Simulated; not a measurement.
For 1T (CdI2-type) SnSe2, revPBE (PAW) gives:

```
Quantity                                Result
------------------------------  --------------
equilibrium lattice constant a         3.901 Å
c axis length                          8.937 Å
cohesive energy                   2.82 eV/atom
band gap                               0.84 eV
formation enthalpy              -0.340 eV/atom
```

Question: What does r²SCAN+rVV10 (PAW) give for the same quantities?

Answer: 
- lattice constant a: 3.825 Å (shrinks by 1.9 %)
- lattice parameter c: 6.233 Å (decreases by 30 %)
- cohesive energy: 3.40 eV/atom (grows by 0.58 eV/atom)
- band gap: 0.93 eV (increases by 0.09 eV)
- formation enthalpy: -0.467 eV/atom (moves by -0.127 eV/atom)

For comparison: lattice parameter c 6.14 Å (measured, temperature not stated, no zero-point or thermal correction; as tabulated in Gonzalez and Oleynik (2016), arXiv:1609.04381); band gap 0.98 eV (measured, temperature not stated, not corrected to a static lattice, indirect, our sources range from 0.98 to 1.06; as tabulated in Gonzalez and Oleynik (2016), arXiv:1609.04381); formation enthalpy -0.43 eV/atom (measured, 298 K, no zero-point or thermal correction; as tabulated in Zhang et al. (2018), doi:10.1038/s41524-018-0065-z).

Changes are worked out from the printed values.

Unless a cell is named, each level is at its own relaxed cell (revPBE 39.26, r²SCAN+rVV10 26.33 Å³/atom).

Levels without +SOC leave out spin–orbit coupling, which shifts energies and cells of such heavy elements.

Spin–orbit coupling is included only where a level's name says +SOC; with heavier elements it mostly lowers gaps and can invert bands. Density-functional gaps are differences of (generalised) Kohn–Sham levels.

Caveats: an element that serves as reference has a cell well above its measured volume (revPBE); for a layered or molecular solid the relaxed cell lies over 5 % above the published volume, where the minimum can be shallow (revPBE); the cell comes from a level without a dispersion term, which matters for the spacing of layers, chains or molecules (revPBE). The program's density-functional and Hartree–Fock values are scalar-relativistic unless marked +SOC, with PAW data made under PBE.
